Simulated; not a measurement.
# H₃O− (quintet): correlated methods under varied settings

Aim: run H₃O− (quintet) at one geometry under a spread of methods and options, and see what each costs and gives.

Method: the settings change from run to run; program: unnamed code, Gaussian basis.

25 further runs of the same task are left out: 2 for a known fault of the program, 9 that didn't finish, 14 set aside as unsound or not needed.

### 1 What is computed

The geometry is a PBE0/def2-TZVPD stationary point (not a proven minimum) of the parent state, kept for this charge and spin.

4 atoms, charge -1, spin multiplicity 5.

Atoms are counted from 1 here; the program's logs count them from 0.

Bond lengths: O1–H2 0.994 Å, O1–H3 1.048 Å, O1–H4 1.048 Å. Angles: H2–O1–H3 107.0°, H2–O1–H4 107.0°, H3–O1–H4 115.0°.

### 2 CCSDT on ROHF/6-31G*

File in.yaml:

```yaml
crystal:
  periodic: [false, false, false]
  atoms:
    - {symbol: O, position_ang: [0.053909, -0.002347, 0.000000]}
    - {symbol: H, position_ang: [-0.277338, 0.934360, 0.000002]}
    - {symbol: H, position_ang: [-0.289188, -0.448554, 0.883737]}
    - {symbol: H, position_ang: [-0.289189, -0.448551, -0.883738]}
basis:
  gaussian: {orbitals: "6-31G*"}
total_charge: -1
magnetization: {spin_polarized: false, initial_magnetization: 4}
correlation: {method: ccsdt, electrons: valence}
```

Run with:

```
$ dft run in.yaml --threads 1 --pin off --events-out ev --progress --plain --max-ram 2393MiB
```

The program printed, cut to the lines that bear on the results:

```text
Functional definition: HF
  name "HF"
  cite "Fock, Z. Phys. 61, 126 (1930) doi:10.1007/BF01340294"
  parent pbe
[...]
363 factors; integrals over basis functions are off by at most 1.2e-7 eV
[...]
mean field -2066.57246873 eV, -75.9451374525 hartree, gradient 4.3e-6 eV, S^2 6.000000; 0 other end points of the search recorded, 0 dependent functions left out
1 core orbitals not correlated: weight in the atoms' cores, before any rotation towards them, 1.000 or more for the frozen orbitals, at most 0.000 for the correlated occupied ones
reference -2066.57246873 eV, -75.9451374525 hartree; 7, 3 occupied and 13, 17 virtual orbitals, 363 factors
second order -4.11620669 eV of doubles, -0.15842245 eV of singles
cycle   1  -4.52214393 eV  change   -2.4e-1 eV  update   3.5e-2
[...]
cycle  12  -4.68018364 eV  change    3.0e-7 eV  update   5.8e-7
Total energy: -2071.25265237 eV, -76.1171310291 hartree
```

It took 1.2 s on 1 thread of Arm Neoverse V1, shared host.

From the report: correlation -4.6802 eV; T1 0.013; largest double amplitude 0.03.

### 3 MP2 on UHF/STO-3G

Edit in.yaml of step 2 so:

```diff
@@ -8,5 +8,6 @@
 basis:
-  gaussian: {orbitals: "6-31G*"}
+  gaussian: {orbitals: STO-3G}
 total_charge: -1
-magnetization: {spin_polarized: false, initial_magnetization: 4}
-correlation: {method: ccsdt, electrons: valence}
+magnetization: {spin_polarized: true, initial_magnetization: 4}
+correlation: {method: mp2, electrons: outside_noble_gas}
+output: {forces: true}
```

The command is unchanged.

The program printed, cut to the lines that bear on the results:

```text
Functional definition: HF
  name "HF"
  cite "Fock, Z. Phys. 61, 126 (1930) doi:10.1007/BF01340294"
  parent pbe
[...]
105 factors; integrals over basis functions are off by at most 5.9e-6 eV
[...]
mean field -2024.45644913 eV, -74.3974022797 hartree, gradient 2.2e-6 eV, S^2 6.000000; 0 other end points of the search recorded, 0 dependent functions left out
1 core orbitals not correlated: weight in the atoms' cores, before any rotation towards them, 1.000 or more for the frozen orbitals, at most 0.000 for the correlated occupied ones
reference -2024.45644913 eV, -74.3974022797 hartree; 7, 3 occupied and 0, 4 virtual orbitals, 105 factors
second order -0.08436269 eV of doubles, -0.00000000 eV of singles
[...]
Total energy: -2024.54081182 eV, -74.4005025514 hartree
Atom 0 at     0.053909    -0.002347     0.000000 Å, force    19.037926    -6.578570     0.000000 eV/Å
Atom 1 at    -0.277338     0.934360     0.000002 Å, force    -7.550653    26.161405     0.000000 eV/Å
Atom 2 at    -0.289188    -0.448554     0.883737 Å, force    -5.743637    -9.791418    18.868167 eV/Å
Atom 3 at    -0.289189    -0.448551    -0.883738 Å, force    -5.743637    -9.791418   -18.868167 eV/Å
Dipole moment:     0.313777    -0.028756     0.000000 e Å
```

It took 0.06 s on 1 thread of Arm Neoverse V1, shared host.

From the report: ⟨S²⟩ of the determinant 6.000 (pure quintet: 6.00).

### 4 BCCD on UHF/def2-mTZVP

Edit in.yaml of step 3 so:

```diff
@@ -8,6 +8,6 @@
 basis:
-  gaussian: {orbitals: STO-3G}
+  gaussian: {orbitals: def2-mTZVP}
 total_charge: -1
 magnetization: {spin_polarized: true, initial_magnetization: 4}
-correlation: {method: mp2, electrons: outside_noble_gas}
+correlation: {method: bccd, electrons: all}
 output: {forces: true}
```

Same command.

The program printed, cut to the lines that bear on the results:

```text
Functional definition: HF
  name "HF"
  cite "Fock, Z. Phys. 61, 126 (1930) doi:10.1007/BF01340294"
  parent pbe
[...]
321 factors; integrals over basis functions are off by at most 1.2e-3 eV
[...]
mean field -2070.55656516 eV, -76.0915502958 hartree, gradient 1.2e-6 eV, S^2 6.011508; 0 other end points of the search recorded, 0 dependent functions left out
reference -2070.55656516 eV, -76.0915502958 hartree; 8, 4 occupied and 25, 29 virtual orbitals, 321 factors
second order -5.10941884 eV of doubles, -0.00000000 eV of singles
cycle   1  -5.42835268 eV  change   -3.2e-1 eV  update   4.3e-2
[...]
cycle  13  -5.57529622 eV  change    1.4e-6 eV  update   9.0e-7
[...]
Total energy: -2076.13186138 eV, -76.2964386530 hartree
Atom 0 at     0.053909    -0.002347     0.000000 Å, force     2.535894    -1.038956     0.000000 eV/Å
Atom 1 at    -0.277338     0.934360     0.000002 Å, force    -1.010262     7.669639     0.000000 eV/Å
Atom 2 at    -0.289188    -0.448554     0.883737 Å, force    -0.762816    -3.315342     6.077339 eV/Å
Atom 3 at    -0.289189    -0.448551    -0.883738 Å, force    -0.762816    -3.315342    -6.077339 eV/Å
Dipole moment:     0.583050    -0.123704    -0.000000 e Å
```

Run time: 1.8 s. Hardware: 1 thread of Arm Neoverse V1, shared host.

From the report: ⟨S²⟩ of the determinant 6.012 (pure quintet: 6.00); correlation -5.5753 eV; largest double amplitude 0.03.

### 5 NEVPT4(SD)(4,6)/6-31G

Edit in.yaml of step 4 so:

```diff
@@ -8,6 +8,5 @@
 basis:
-  gaussian: {orbitals: def2-mTZVP}
+  gaussian: {orbitals: 6-31G}
 total_charge: -1
-magnetization: {spin_polarized: true, initial_magnetization: 4}
-correlation: {method: bccd, electrons: all}
-output: {forces: true}
+magnetization: {spin_polarized: false, initial_magnetization: 4}
+correlation: {method: fic_nevpt4_sd, electrons: valence, active_space: {window: {electrons: 4, orbitals: 6}, states: [{multiplicity: 5, weights: [1, 1]}], root: 1}}
```

Launched as before.

The program printed, cut to the lines that bear on the results:

```text
Functional definition: HF
  name "HF"
  cite "Fock, Z. Phys. 61, 126 (1930) doi:10.1007/BF01340294"
  parent pbe
[...]
279 factors; integrals over basis functions are off by at most 2.4e-8 eV
[...]
mean field -2066.26343808 eV, -75.9337807860 hartree, gradient 1.2e-6 eV, S^2 6.000000; 0 other end points of the search recorded, 0 dependent functions left out
reference -2066.26343808 eV, -75.9337807860 hartree; 8, 4 occupied and 7, 11 virtual orbitals, 279 factors
state -2066.09158635 eV, -75.9274653513 hartree
state -2046.76898059 eV, -75.2173726867 hartree
state -2066.09158635 eV, -75.9274653513 hartree; corrected -2069.16143681 eV, -76.0402802747 hartree
state -2046.76898059 eV, -75.2173726867 hartree; corrected -2048.91215340 eV, -75.2961328351 hartree
WARN: the results are in doubt because a perturber of the state at -2046.76898059 eV, -75.2173726867 hartree has the amplitude 0.81; its orbitals belong in the active space
Total energy: -2048.91215340 eV, -75.2961328351 hartree
In doubt: a perturber of the state at -2046.76898059 eV, -75.2173726867 hartree has the amplitude 0.81; its orbitals belong in the active space
```

It took 0.93 s on 1 thread of Arm Neoverse V1, shared host.

From the report: 8 determinants; active occupations (of the averaged states) 1.00, 1.00, 1.00, 0.50, 0.50, 0.00. The program marks this result as in doubt; its last lines say why.

### 6 BCCD on ROHF/aug-cc-pVDZ

File in.yaml:

```yaml
crystal:
  periodic: [false, false, false]
  atoms:
    - {symbol: O, position_ang: [0.053909, -0.002347, 0.000000]}
    - {symbol: H, position_ang: [-0.277338, 0.934360, 0.000002]}
    - {symbol: H, position_ang: [-0.289188, -0.448554, 0.883737]}
    - {symbol: H, position_ang: [-0.289189, -0.448551, -0.883738]}
basis:
  gaussian: {orbitals: aug-cc-pVDZ}
total_charge: -1
magnetization: {spin_polarized: false, initial_magnetization: 4}
correlation: {method: bccd, electrons: outside_noble_gas}
scf: {lower_state_search: light}
```

Launched as before.

The program printed, cut to the lines that bear on the results:

```text
Functional definition: HF
  name "HF"
  cite "Fock, Z. Phys. 61, 126 (1930) doi:10.1007/BF01340294"
  parent pbe
[...]
468 factors; integrals over basis functions are off by at most 7.7e-4 eV
[...]
mean field -2071.68513512 eV, -76.1330244770 hartree, gradient 1.3e-6 eV, S^2 6.000000; 8 other end points of the search recorded, 0 dependent functions left out
[...]
determinant -2071.68513512 eV, -76.1330244770 hartree, with singles and doubles -2077.45658879 eV, -76.3451214874 hartree
determinant -2069.87747693 eV, -76.0665942640 hartree, with singles and doubles -2075.69201179 eV, -76.2802744787 hartree
determinant -2069.60622462 eV, -76.0566259253 hartree, with singles and doubles -2075.51310733 eV, -76.2736998611 hartree
determinant -2069.08686006 eV, -76.0375396296 hartree, with singles and doubles -2074.94753478 eV, -76.2529154533 hartree
determinant -2068.36755988 eV, -76.0111058356 hartree, with singles and doubles -2074.50262569 eV, -76.2365653457 hartree
1 core orbitals not correlated: weight in the atoms' cores, before any rotation towards them, 1.000 or more for the frozen orbitals, at most 0.000 for the correlated occupied ones
reference -2071.68513512 eV, -76.1330244770 hartree; 7, 3 occupied and 42, 46 virtual orbitals, 468 factors
second order -5.13672585 eV of doubles, -0.11251696 eV of singles
cycle   1  -5.77338485 eV  change   -3.1e-1 eV  update   1.8e-2
[...]
cycle  12  -5.78727472 eV  change    2.4e-6 eV  update   6.2e-6
Total energy: -2077.47240984 eV, -76.3457029002 hartree
```

Wall time 3.3 s (1 thread of Arm Neoverse V1, shared host).

From the report: correlation -5.7873 eV; largest double amplitude 0.06.

### 7 BCCD(T)/aug-cc-pVDZ

File in.yaml:

```yaml
crystal:
  periodic: [false, false, false]
  atoms:
    - {symbol: O, position_ang: [0.053909, -0.002347, 0.000000]}
    - {symbol: H, position_ang: [-0.277338, 0.934360, 0.000002]}
    - {symbol: H, position_ang: [-0.289188, -0.448554, 0.883737]}
    - {symbol: H, position_ang: [-0.289189, -0.448551, -0.883738]}
basis:
  gaussian: {orbitals: aug-cc-pVDZ, point_charges: [{charge: -0.50, position_ang: [3.061, -0.090, 0.910]}]}
total_charge: -1
magnetization: {spin_polarized: true, initial_magnetization: 4}
hamiltonian: {xc: {name: PBE}}
correlation: {method: bccd_t, electrons: all, diis_vectors: 12}
output: {forces: true}
```

Same command.

The program printed, cut to the lines that bear on the results:

```text
Functional definition: PBE
  name "PBE"
  cite "Perdew, Burke & Ernzerhof, Phys. Rev. Lett. 77, 3865 (1996) doi:10.1103/PhysRevLett.77.3865"
  parent pbe
[...]
468 factors; integrals over basis functions are off by at most 7.7e-4 eV
[...]
a density is far from that of the atoms, so the factors are made again for it
488 factors; integrals over basis functions are off by at most 6.9e-4 eV
[...]
mean field -2079.31942465 eV, -76.4135794426 hartree, gradient 3.6e-6 eV, S^2 6.001493; 3 other end points of the search recorded, 0 dependent functions left out
reference -2070.27182027 eV, -76.0810861142 hartree; 8, 4 occupied and 42, 46 virtual orbitals, 488 factors
second order -5.41247735 eV of doubles, -0.27862949 eV of singles
cycle   1  -5.89116741 eV  change   -2.0e-1 eV  update   5.2e-2
[...]
cycle  15  -6.05303362 eV  change    3.6e-7 eV  update   9.5e-7
perturbative correction -0.15085764 eV, -0.0055439158 hartree
[...]
Total energy: -2076.47571153 eV, -76.3090749128 hartree
Atom 0 at     0.053909    -0.002347     0.000000 Å, force     1.372786     0.150754    -0.214069 eV/Å
Atom 1 at    -0.277338     0.934360     0.000002 Å, force    -0.372188     5.319959    -0.053253 eV/Å
Atom 2 at    -0.289188    -0.448554     0.883737 Å, force    -0.655639    -2.838094     5.147892 eV/Å
Atom 3 at    -0.289189    -0.448551    -0.883738 Å, force    -0.302959    -2.623071    -4.798239 eV/Å
Dipole moment:     0.898973    -0.308484     0.117290 e Å
```

Run time: 13 s. Hardware: 1 thread of Arm Neoverse V1, shared host; peak memory 0.29 GiB.

From the report: ⟨S²⟩ of the determinant 6.001 (pure quintet: 6.00); correlation -6.2039 eV; largest double amplitude 0.07.

### 8 All runs side by side

Where basis and cores are those of an earlier UCCSDT(Q)/aug-cc-pVDZ run (-2077.6511 eV), and the state is the same kind, the miss against it is given. † marks a result that the program doubts.

```csv
level,correlated,functions,energy (eV),from UCCSDT(Q) (meV),time
CCSDT on ROHF/6-31G*,valence,21,-2071.2527,,1.2 s
MP2 on UHF/STO-3G,outside noble gas,8,-2024.5408,,0.06 s
BCCD on UHF/def2-mTZVP,all,33,-2076.1319,,1.8 s
"NEVPT4(SD)(4,6)/6-31G (excited root 1 of an average) †",valence,15,-2048.9122,,0.93 s
BCCD on ROHF/aug-cc-pVDZ,outside noble gas,50,-2077.4724,178.7,3.3 s
"BCCD(T)/aug-cc-pVDZ (beside a point charge, on PBE orbitals)",all,50,-2076.4757,,13 s
```

### 9 Results

```
quantity                                                               value
    runs                                                                   6
quickest                                           MP2 on UHF/STO-3G, 0.06 s
 slowest  BCCD(T)/aug-cc-pVDZ (beside a point charge, on PBE orbitals), 13 s
```

Total energies in different bases, with other cores or another treatment of relativity can't be set against each other. BCCD(T)/aug-cc-pVDZ (beside a point charge, on PBE orbitals) took 209 times as long as MP2 on UHF/STO-3G; the jobs differ in more than the method.
